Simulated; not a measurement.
# Computed properties of Fe

Fe:
```xyz
1
Lattice="-1.4301 1.4301 1.4301 1.4301 -1.4301 1.4301 1.4301 1.4301 -1.4301" Properties=species:S:1:pos:R:3 pbc="T T T"
Fe     0.0000     0.0000     0.0000
```
Starting moments (μB, in the order of the atoms Fe): 2.8.

Space group Im-3m (No. 229), bcc (W type); conventional cell a = b = c = 2.8602 Å, α = β = γ = 90.00°.

Method: the unnamed program at the r²SCAN+D4 level (PAW). The cell and atoms are relaxed at this level. Other levels are named where they apply.

**Cell and energy**

Volume per atom: 11.70 Å³
Density: 7.93 g/cm³

**Electronic structure**

Electronic character: metallic (no gap)
Density of states at the Fermi level: 0.73 states/eV per atom (mean over ±0.08 eV)

**Magnetism**

- Magnetic order = ferromagnetic
- Net moment = 2.65 μB per atom

Measured values beside these (the calculation is for a static lattice, so differences also hold thermal and zero-point effects unless the basis says static lattice):

| quantity | measured | r²SCAN+D4 | basis and source |
|---|---|---|---|
| a (Å) | 2.853 | 2.860 | static lattice; 0 K; static lattice: zero-point anharmonic expansion removed; as given in Daniel Mejia-Rodriguez, S. B. Trickey, Physical review. B. (2018), arXiv:1807.09216 |

The cell was relaxed with r²SCAN+D4 under the symmetry of its start. The final state is ferromagnetic, chosen from 3 collinear starts compared on coarse meshes (ties went to the first, and starts can fall back to one state), not a proven ground state. Textbook magnetic order: ferromagnetic. Other orbital occupations within this spin state were not tried. For itinerant 3d metals, meta-GGAs of the SCAN family and hybrids are commonly reported to give too large moments. The pairwise dispersion correction was not fitted to metals.

Potentials: the earlier of the program's two PAW sets. The files were generated under PBE; for other functionals the program regenerates the frozen cores, and for LDA and PBEsol the local potential too.
